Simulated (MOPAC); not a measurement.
Input file for MOPAC: AM1 on Si2H6 (SMILES [SiH3][SiH3]).

```
AM1 1SCF PRECISE CHARGE=0 THREADS=1
H6Si2

Si     0.96523796 1    -0.59098046 1     3.35930855 1
Si    -1.11808276 1     0.46829248 1     3.15794732 1
H      2.05869779 1     0.37664083 1     3.11421142 1
H      1.06660403 1    -1.71043141 1     2.39571916 1
H      1.09205465 1    -1.12563794 1     4.73729201 1
H     -1.23537681 1     1.59472245 1     4.11426178 1
H     -2.22503574 1    -0.48763275 1     3.39866277 1
H     -1.30294739 1     1.02627677 1     1.78968689 1
```

Output:

```
*******************************************************************************
 **                                                                           **
 **                              MOPAC v23.2.5                                **
 **                                                                           **
 *******************************************************************************
 ** MOPAC's Digital Object Identifier: https://doi.org/10.5281/zenodo.6511958 **
 **                                                                           **
 ** Please cite the open-source release paper for use of this MOPAC version:  **
 ** J. E. Moussa and J. J. P. Stewart (2026)                                  **
 ** MOPAC: An open-source semiempirical molecular orbital program             **
 ** J. Open Source Softw., 11(119), 8025, https://doi.org/10.21105/joss.08025 **
 *******************************************************************************

                              AM1 CALCULATION RESULTS

 *******************************************************************************
 *  AM1        - The AM1 Hamiltonian to be used
 *
 *
 *
 *                 CHARGE ON SYSTEM = 0
 *
 *
 *
 *  PRECISE    - TIGHTER CRITERIA TO BE USED
 *  1SCF       - DO 1 SCF AND THEN STOP
 *  THREADS=1  - MULTI-THREADING NOT USED
 *  T=         - A TIME OF 172800.0 SECONDS REQUESTED
 *  DUMP=N     - RESTART FILE WRITTEN EVERY 7200.0 SECONDS REQUESTED
 *******************************************************************************
AM1 1SCF PRECISE CHARGE=0 THREADS=1
 H6Si2

   ATOM   CHEMICAL          X               Y               Z
  NUMBER   SYMBOL      (ANGSTROMS)     (ANGSTROMS)     (ANGSTROMS)

     1      Si          0.96523796  *  -0.59098046  *   3.35930855  *
     2      Si         -1.11808276  *   0.46829248  *   3.15794732  *
     3       H          2.05869779  *   0.37664083  *   3.11421142  *
     4       H          1.06660403  *  -1.71043141  *   2.39571916  *
     5       H          1.09205465  *  -1.12563794  *   4.73729201  *
     6       H         -1.23537681  *   1.59472245  *   4.11426178  *
     7       H         -2.22503574  *  -0.48763275  *   3.39866277  *
     8       H         -1.30294739  *   1.02627677  *   1.78968689  *



          CARTESIAN COORDINATES

    NO.       ATOM           X           Y           Z

     1        Si          0.9652     -0.5910      3.3593
     2        Si         -1.1181      0.4683      3.1579
     3         H          2.0587      0.3766      3.1142
     4         H          1.0666     -1.7104      2.3957
     5         H          1.0921     -1.1256      4.7373
     6         H         -1.2354      1.5947      4.1143
     7         H         -2.2250     -0.4876      3.3987
     8         H         -1.3029      1.0263      1.7897

  H: (AM1): M.J.S. DEWAR ET AL, J. AM. CHEM. SOC. 107 3902-3909 (1985)
 Si: (AM1): M.J.S.DEWAR, C. JIE, ORGANOMETALLICS, 6, 1486-1490 (1987).

           Empirical Formula: H6 Si2  =     8 atoms



      MOLECULAR POINT GROUP   :   C2h


      RHF CALCULATION, NO. OF DOUBLY OCCUPIED LEVELS = 7


 -------------------------------------------------------------------------------
 AM1 1SCF PRECISE CHARGE=0 THREADS=1
 H6Si2



     1SCF WAS SPECIFIED, SO BFGS WAS NOT USED
     SCF FIELD WAS ACHIEVED


                              AM1 CALCULATION
                                                       MOPAC v23.2.5 Linux




          FINAL HEAT OF FORMATION =         17.05482 KCAL/MOL =      71.35735 KJ/MOL


          COSMO AREA              =        117.75 SQUARE ANGSTROMS
          COSMO VOLUME            =        109.28 CUBIC ANGSTROMS

          IONIZATION POTENTIAL    =         10.830736 EV
          HOMO LUMO ENERGIES (EV) =        -10.831 -0.890
          NO. OF FILLED LEVELS    =          7
          MOLECULAR WEIGHT        =         62.2184         POINT GROUP:  C2h

          MOLECULAR DIMENSIONS (Angstroms)

            Atom       Atom       Distance
            H     7    H     3     4.37930
            H     6    H     4     4.03097
            H     5    H     8     3.84298


          SCF CALCULATIONS        =          1





   ATOM   CHEMICAL          X               Y               Z
  NUMBER   SYMBOL      (ANGSTROMS)     (ANGSTROMS)     (ANGSTROMS)

     1      Si          0.96523796  *  -0.59098046  *   3.35930855  *
     2      Si         -1.11808276  *   0.46829248  *   3.15794732  *
     3       H          2.05869779  *   0.37664083  *   3.11421142  *
     4       H          1.06660403  *  -1.71043141  *   2.39571916  *
     5       H          1.09205465  *  -1.12563794  *   4.73729201  *
     6       H         -1.23537681  *   1.59472245  *   4.11426178  *
     7       H         -2.22503574  *  -0.48763275  *   3.39866277  *
     8       H         -1.30294739  *   1.02627677  *   1.78968689  *

                             CARTESIAN COORDINATES

   1   Si        0.965237960    -0.590980460     3.359308550
   2   Si       -1.118082760     0.468292480     3.157947320
   3    H        2.058697790     0.376640830     3.114211420
   4    H        1.066604030    -1.710431410     2.395719160
   5    H        1.092054650    -1.125637940     4.737292010
   6    H       -1.235376810     1.594722450     4.114261780
   7    H       -2.225035740    -0.487632750     3.398662770
   8    H       -1.302947390     1.026276770     1.789686890


           Empirical Formula: H6 Si2  =     8 atoms



      MOLECULAR POINT GROUP   :   C2h


                  EIGENVALUES
 -15.97264 -15.30864 -13.03737 -12.98703 -11.87366 -11.81672 -10.83074  -0.89041
   1.20674   1.24098   1.50309   1.53985   1.98311   2.09350


              NET ATOMIC CHARGES AND DIPOLE CONTRIBUTIONS

  ATOM NO.   TYPE          CHARGE      No. of ELECS.   s-Pop       p-Pop
    1         Si           0.331054        3.6689     0.89868     2.77026
    2         Si           0.321032        3.6790     0.90126     2.77771
    3          H          -0.109137        1.1091     1.10914
    4          H          -0.109148        1.1091     1.10915
    5          H          -0.109241        1.1092     1.10924
    6          H          -0.108476        1.1085     1.10848
    7          H          -0.108478        1.1085     1.10848
    8          H          -0.107606        1.1076     1.10761
 DIPOLE           X         Y         Z       TOTAL
 POINT-CHG.     0.076    -0.035    -0.002     0.084
 HYBRID        -0.031     0.014     0.003     0.034
 SUM            0.045    -0.021     0.001     0.049


          ATOMIC ORBITAL ELECTRON POPULATIONS

     Atom    s        px        py        pz
    1 Si   0.89868   0.95669   0.91387   0.89970
    2 Si   0.90126   0.95885   0.91552   0.90334
    3  H   1.10914
    4  H   1.10915
    5  H   1.10924
    6  H   1.10848
    7  H   1.10848
    8  H   1.10761

 **********************
 *                    *
 * JOB ENDED NORMALLY *
 *                    *
 **********************




 == MOPAC DONE ==
```

The run finished.

Cost: very roughly 0.010 core-seconds.
